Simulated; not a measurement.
Results of r²SCAN-D4 (plane waves, PAW) for CaCl2 (Pnnm, No. 58).

Numerical settings: plane-wave cutoff 500 eV, 6×6×10 k mesh (along the axes of the cell as run), gaussian smearing 0.02 eV, scalar-relativistic PAW data made under PBE.

Cell (relaxed at this level):

```
CaCl2
1.0
    6.18334     0.00000     0.00000
    0.00000     6.47565     0.00000
    0.00000     0.00000     4.13638
Ca Cl
2 4
Cartesian
  3.09167   3.23782   2.06819
  0.00000   0.00000   0.00000
  4.73461   1.04842   2.06819
  1.44873   5.42723   2.06819
  1.64294   2.18940   0.00000
  4.54039   4.28624   0.00000
```

### Question
Estimate the band gap that the calculation returns.

### Answer

- band gap = 6.07 eV (on the SCF k mesh)

Measured, for comparison: band gap 6.9 eV (temperature not stated, not corrected to a static lattice; as tabulated in Aguado et al. (1999), arXiv:cond-mat/9901145). Computed (rounded) less measured: band gap -0.83 eV.

Computing time: around 4 core-minutes (rough).

The program is a quantum-chemistry and plane-wave code.
